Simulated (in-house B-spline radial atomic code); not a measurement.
# Xe: starting-point dependence of G0W0 and RPA

G0W0 and RPA are one-shot methods. How much does the choice of start matter for Xe?

Method: RPA, second order, AC-SOSEX and G0W0 (contour deformation) on a non-relativistic mean field, all electrons; no spin-orbit coupling, Breit or QED terms. Code: an in-house B-spline radial atomic code, version 1.

**What was measured.**

From NIST Atomic Spectra Database, ionization energies: ionisation energy of Xe 12.1298 eV.

How close the calculation comes is told below.

## (1) What is computed

| Item | Value |
| --- | --- |
| element | xenon (Z = 54) |
| charge | 0 |
| electrons | 54 |
| configuration | [Kr] 4d10 5s2 5p6 |
| Hamiltonian | non-relativistic, point nucleus |
| starts | Hartree-Fock, LDA (VWN5), PBE, PBE0, r2SCAN, HSE06, B3LYP, SCAN, TPSS, BHandHLYP, CAM-B3LYP, LC-ωPBE, ωB97X, PBEsol, BLYP, r2SCAN0, exchange-only LDA |

The outer shells:

Xe
```
[Kr] core
4d [↑↓][↑↓][↑↓][↑↓][↑↓]
5s [↑↓]
5p [↑↓][↑↓][↑↓]
```

## (2) Hartree-Fock start

Settings of the run:

```ini
Z = 54
electrons = 54.0
configuration = [Kr] 4d10 5s2 5p6
hamiltonian = nr
method = hf
lmax = 9
spin_polarised = False
box_radius = 40.0
intervals = 57
```

Run with:

```bash
$ python run_gw.py task.json out
```

The settings of every run stand in task.json; they run in order.

Main fields of the result record, rounded:

```text
{
  "status": "converged",
  "energies [hartree]": {
    "mean_field": -7232.138363,
    "exx_total": -7232.138364,
    "exchange": -179.0971088,
    "rpa": -3.8055336,
    "rpa_summed": -3.7392647,
    "direct_second_order": -4.2530333,
    "second_order_exchange": 1.1638056,
    "sosex": 1.0969349
  },
  "rpa_by_multipole [hartree]": [-0.628642, -1.4106, -0.677548, -0.472169, -0.25232, -0.153382, -0.0758359, -0.0420226, -0.0181136, -0.00675621, -0.00161149, -0.000260216],
  "polarisability [bohr^3: independent particles, RPA]": [27.1975, 17.4234],
  "gap [hartree]": 0.4607004,
  "levels [hartree]": [
    {"name": "5p", "occ": 1, "e": -0.4572903, "sx": -0.6737275, "vxc": -0.6737275, "sc": -0.02114697, "z": 0.941754, "qp": -0.4796091, "tail": -0.001171799}
  ]
}
```

Run time: 3 s. Hardware: 1 thread, shared host.

In the record, exx_total is the Hartree-Fock functional on the start's orbitals, rpa_summed the RPA energy up to lmax and rpa the same with the tail beyond it, gap the smallest same-spin excitation energy of the start. For a level, e is the start's value, sx and sc the exchange and correlation self-energies, vxc the start's own term, z the quasi-particle weight, and qp = e + sx − vxc + sc + tail. Deeper levels of weight under 0.85 meet poles of the self-energy and are not shown.

G0W0 moves 5p down by 0.607 eV, to -13.05 eV.

The largest part of the RPA energy comes from multipole 1 (38 % of the sum).

## (3) LDA (VWN5) start

The settings differ from step 2 so:

```diff
@@ -4,3 +4,3 @@
 hamiltonian = nr
-method = hf
+method = lda,vwn
 lmax = 9
```

Results of the run:

```text
{
  "status": "converged",
  "energies [hartree]": {
    "mean_field": -7228.856104,
    "exx_total": -7232.087604,
    "exchange": -178.9453416,
    "rpa": -4.1664478,
    "rpa_summed": -4.0987462,
    "direct_second_order": -4.8165069,
    "second_order_exchange": 1.3006624,
    "sosex": 1.2016366
  },
  "rpa_by_multipole [hartree]": [-0.692682, -1.56213, -0.743835, -0.516857, -0.27093, -0.162654, -0.0789344, -0.0433101, -0.0185994, -0.0069101, -0.00164224, -0.000263162],
  "polarisability [bohr^3: independent particles, RPA]": [47.8316, 25.0651],
  "gap [hartree]": 0.2948445,
  "levels [hartree]": [
    {"name": "5p", "occ": 1, "e": -0.3098355, "sx": -0.685151, "vxc": -0.5472076, "sc": -0.00579083, "z": 0.8505401, "qp": -0.4546867, "tail": -0.001117037}
  ]
}
```

Wall time 2.9 s (1 thread, shared host).

The 5p level moves from -8.43 to -12.37 eV (weight 0.85).

## (4) PBE start

The settings differ from step 3 so:

```diff
@@ -4,3 +4,3 @@
 hamiltonian = nr
-method = lda,vwn
+method = pbe,pbe
 lmax = 9
```

Results of the run:

```text
{
  "status": "converged",
  "energies [hartree]": {
    "mean_field": -7234.233183,
    "exx_total": -7232.108546,
    "exchange": -179.0290381,
    "rpa": -4.1602605,
    "rpa_summed": -4.092507,
    "direct_second_order": -4.80666,
    "second_order_exchange": 1.2995321,
    "sosex": 1.200823
  },
  "rpa_by_multipole [hartree]": [-0.68809, -1.56077, -0.743273, -0.516885, -0.270933, -0.16278, -0.0789948, -0.0433427, -0.0186121, -0.00691457, -0.00164383, -0.000263674],
  "polarisability [bohr^3: independent particles, RPA]": [48.0659, 25.2335],
  "gap [hartree]": 0.2889113,
  "levels [hartree]": [
    {"name": "5p", "occ": 1, "e": -0.3046379, "sx": -0.6819861, "vxc": -0.5372952, "sc": -0.004273397, "z": 0.8439016, "qp": -0.4547092, "tail": -0.001107035}
  ]
}
```

Wall time 2.9 s (1 thread, shared host).

The 5p level moves from -8.29 to -12.37 eV (weight 0.84).

## (5) PBE0 start

The settings differ from step 4 so:

```diff
@@ -4,3 +4,3 @@
 hamiltonian = nr
-method = pbe,pbe
+method = pbe0
 lmax = 9
```

Results of the run:

```text
{
  "status": "converged",
  "energies [hartree]": {
    "mean_field": -7234.433349,
    "exx_total": -7232.121936,
    "exchange": -179.0592355,
    "rpa": -4.0600741,
    "rpa_summed": -3.9926727,
    "direct_second_order": -4.6410029,
    "second_order_exchange": 1.2588295,
    "sosex": 1.1709149
  },
  "rpa_by_multipole [hartree]": [-0.671185, -1.51769, -0.724718, -0.504367, -0.265922, -0.160301, -0.0781998, -0.0430198, -0.0184937, -0.00687663, -0.00163646, -0.000262845],
  "polarisability [bohr^3: independent particles, RPA]": [39.4887, 22.1123],
  "gap [hartree]": 0.3471217,
  "levels [hartree]": [
    {"name": "5p", "occ": 1, "e": -0.3518045, "sx": -0.6819906, "vxc": -0.5852394, "sc": -0.01360335, "z": 0.8927531, "qp": -0.4633195, "tail": -0.00116041}
  ]
}
```

Wall time 2.7 s (1 thread, shared host).

Highest level 5p: -9.57 eV in the start, -12.61 eV after G0W0, weight 0.89.

## (6) r2SCAN start

The settings differ from step 5 so:

```diff
@@ -4,3 +4,3 @@
 hamiltonian = nr
-method = pbe0
+method = r2scan
 lmax = 9
```

Results of the run:

```text
{
  "status": "converged",
  "energies [hartree]": {
    "mean_field": -7234.80822,
    "exx_total": -7232.121837,
    "exchange": -179.0642547,
    "rpa": -4.0974091,
    "rpa_summed": -4.0307866,
    "direct_second_order": -4.7138875,
    "second_order_exchange": 1.2745454,
    "sosex": 1.181102
  },
  "rpa_by_multipole [hartree]": [-0.676464, -1.54052, -0.731647, -0.508368, -0.266403, -0.160133, -0.0776835, -0.0426124, -0.0182833, -0.00679651, -0.00161593, -0.000259739],
  "polarisability [bohr^3: independent particles, RPA]": [43.0055, 22.8887],
  "gap [hartree]": 0.3178549,
  "levels [hartree]": [
    {"name": "5p", "occ": 1, "e": -0.3172211, "sx": -0.6831022, "vxc": -0.5504155, "sc": -0.009263765, "z": 0.8750177, "qp": -0.4602686, "tail": -0.001096999}
  ]
}
```

It took 2.9 s on 1 thread, shared host.

Highest level 5p: -8.63 eV in the start, -12.52 eV after G0W0, weight 0.88.

## (7) HSE06 start

The settings differ from step 6 so:

```diff
@@ -4,3 +4,3 @@
 hamiltonian = nr
-method = r2scan
+method = hse06
 lmax = 9
```

Results of the run:

```text
{
  "status": "converged",
  "energies [hartree]": {
    "mean_field": -7234.305658,
    "exx_total": -7232.123486,
    "exchange": -179.054885,
    "rpa": -4.0713381,
    "rpa_summed": -4.0039068,
    "direct_second_order": -4.6623273,
    "second_order_exchange": 1.2646893,
    "sosex": 1.1748512
  },
  "rpa_by_multipole [hartree]": [-0.6721, -1.52345, -0.726871, -0.505925, -0.266424, -0.160533, -0.0782699, -0.0430477, -0.0185036, -0.00687983, -0.00163711, -0.000262969],
  "polarisability [bohr^3: independent particles, RPA]": [42.2681, 23.1656],
  "gap [hartree]": 0.3251519,
  "levels [hartree]": [
    {"name": "5p", "occ": 1, "e": -0.3362483, "sx": -0.680794, "vxc": -0.567279, "sc": -0.01088705, "z": 0.8795811, "qp": -0.4617939, "tail": -0.001143451}
  ]
}
```

Wall time 3 s (1 thread, shared host).

The 5p level moves from -9.15 to -12.57 eV (weight 0.88).

## (8) B3LYP start

The settings differ from step 7 so:

```diff
@@ -4,3 +4,3 @@
 hamiltonian = nr
-method = hse06
+method = b3lyp
 lmax = 9
```

Results of the run:

```text
{
  "status": "converged",
  "energies [hartree]": {
    "mean_field": -7234.867415,
    "exx_total": -7232.115187,
    "exchange": -179.0423019,
    "rpa": -4.0812448,
    "rpa_summed": -4.0138181,
    "direct_second_order": -4.6754613,
    "second_order_exchange": 1.2667363,
    "sosex": 1.1767527
  },
  "rpa_by_multipole [hartree]": [-0.676557, -1.52633, -0.728358, -0.506497, -0.266769, -0.160674, -0.0783019, -0.0430534, -0.0185022, -0.00688019, -0.00163642, -0.000262782],
  "polarisability [bohr^3: independent particles, RPA]": [41.9695, 23.3123],
  "gap [hartree]": 0.3288799,
  "levels [hartree]": [
    {"name": "5p", "occ": 1, "e": -0.3412382, "sx": -0.6812674, "vxc": -0.5721604, "sc": -0.01095793, "z": 0.8820132, "qp": -0.4624466, "tail": -0.001143444}
  ]
}
```

It took 2.8 s on 1 thread, shared host.

The 5p level moves from -9.29 to -12.58 eV (weight 0.88).

## (9) SCAN start

The settings differ from step 8 so:

```diff
@@ -4,3 +4,3 @@
 hamiltonian = nr
-method = b3lyp
+method = scan,scan
 lmax = 9
```

Results of the run:

```text
{
  "status": "converged",
  "energies [hartree]": {
    "mean_field": -7235.279431,
    "exx_total": -7232.120229,
    "exchange": -179.0688713,
    "rpa": -4.0949593,
    "rpa_summed": -4.0284319,
    "direct_second_order": -4.7103852,
    "second_order_exchange": 1.2730268,
    "sosex": 1.1799185
  },
  "rpa_by_multipole [hartree]": [-0.676514, -1.53975, -0.731197, -0.507858, -0.266152, -0.15992, -0.0775765, -0.0425522, -0.0182568, -0.00678695, -0.00161341, -0.000259231],
  "polarisability [bohr^3: independent particles, RPA]": [42.806, 22.872],
  "gap [hartree]": 0.317372,
  "levels [hartree]": [
    {"name": "5p", "occ": 1, "e": -0.3170048, "sx": -0.6845262, "vxc": -0.5528143, "sc": -0.009099339, "z": 0.8749573, "qp": -0.4589102, "tail": -0.001094226}
  ]
}
```

Run time: 2.8 s. Hardware: 1 thread, shared host.

Highest level 5p: -8.63 eV in the start, -12.49 eV after G0W0, weight 0.87.

## (10) TPSS start

The settings differ from step 9 so:

```diff
@@ -4,3 +4,3 @@
 hamiltonian = nr
-method = scan,scan
+method = tpss,tpss
 lmax = 9
```

Results of the run:

```text
{
  "status": "converged",
  "energies [hartree]": {
    "mean_field": -7234.436145,
    "exx_total": -7232.118028,
    "exchange": -179.0320058,
    "rpa": -4.1402819,
    "rpa_summed": -4.0728704,
    "direct_second_order": -4.7763787,
    "second_order_exchange": 1.2915926,
    "sosex": 1.1947205
  },
  "rpa_by_multipole [hartree]": [-0.683433, -1.55466, -0.739795, -0.51437, -0.269595, -0.162005, -0.0786025, -0.0431219, -0.0185109, -0.00687816, -0.00163551, -0.00026253],
  "polarisability [bohr^3: independent particles, RPA]": [46.1995, 24.3863],
  "gap [hartree]": 0.2965598,
  "levels [hartree]": [
    {"name": "5p", "occ": 1, "e": -0.3089299, "sx": -0.6824658, "vxc": -0.5416091, "sc": -0.005716029, "z": 0.8529129, "qp": -0.4566041, "tail": -0.00110149}
  ]
}
```

It took 4.3 s on 1 thread, shared host.

G0W0 moves 5p down by 4.02 eV, to -12.42 eV.

## (11) BHandHLYP start

The settings differ from step 10 so:

```diff
@@ -4,3 +4,3 @@
 hamiltonian = nr
-method = tpss,tpss
+method = bhandhlyp
 lmax = 9
```

Results of the run:

```text
{
  "status": "converged",
  "energies [hartree]": {
    "mean_field": -7234.863838,
    "exx_total": -7232.129265,
    "exchange": -179.0746366,
    "rpa": -3.9698746,
    "rpa_summed": -3.9028741,
    "direct_second_order": -4.4989752,
    "second_order_exchange": 1.2236213,
    "sosex": 1.1440874
  },
  "rpa_by_multipole [hartree]": [-0.657304, -1.47908, -0.70783, -0.492643, -0.261075, -0.15783, -0.077365, -0.0426676, -0.0183585, -0.00683444, -0.00162734, -0.00026182],
  "polarisability [bohr^3: independent particles, RPA]": [34.6116, 20.5032],
  "gap [hartree]": 0.3899238,
  "levels [hartree]": [
    {"name": "5p", "occ": 1, "e": -0.3918062, "sx": -0.6798034, "vxc": -0.6204493, "sc": -0.01729421, "z": 0.9152108, "qp": -0.469625, "tail": -0.001170569}
  ]
}
```

It took 4 s on 1 thread, shared host.

Highest level 5p: -10.66 eV in the start, -12.78 eV after G0W0, weight 0.92.

[end of part 1 of 2]
